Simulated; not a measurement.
fcc Pd, treated with r²SCAN (plane waves, PAW).

Settings: plane-wave cutoff 560 eV, 24×24×24 k mesh, Fermi–Dirac smearing 0.05 eV, scalar-relativistic PAW data made under PBE.

Energies at three volumes about the minimum:

```csv
V (Å³/atom),E − E_lowest (meV/atom)
14.630,3.53
14.928,0.00
15.227,3.36
```

Question: Fit a parabola by hand: where is the minimum, what lattice constant follows, and what is the bulk modulus?

Answer: Slopes: (0.00 − 3.53)/(14.928 − 14.630) = -11.846 and (3.36 − 0.00)/(15.227 − 14.928) = 11.237 meV/Å³. Curvature E″ = 2 × (11.237 − (-11.846))/(15.227 − 14.630) = 77.330 meV/Å⁶. From the middle of the first interval, the slope vanishes at V0 = 14.7790 − (-11.846)/77.330 = 14.932 Å³/atom. B = V0 E″ = 14.932 × 77.330 meV/Å³ × 0.1602 GPa per meV/Å³ = 185 GPa. With 4 atoms in the cube, a = (4 × 14.932)^(1/3) = 3.909 Å. The full Birch–Murnaghan fit to all volumes gives V0 = 14.926 Å³/atom and B0 = 185 GPa.

Measured, for comparison: bulk modulus 195 GPa (zero-point energy and finite temperature contributions removed, sources range from 187 to 198; as tabulated in doi:10.1021/acs.jctc.3c00612); lattice constant a 3.876 Å (static lattice: zero-point anharmonic expansion removed; as tabulated in Mejia-Rodriguez and Trickey (2018), arXiv:1807.09216). Computed less measured: bulk modulus -5 % (-1.1 % to -7 % over the range).
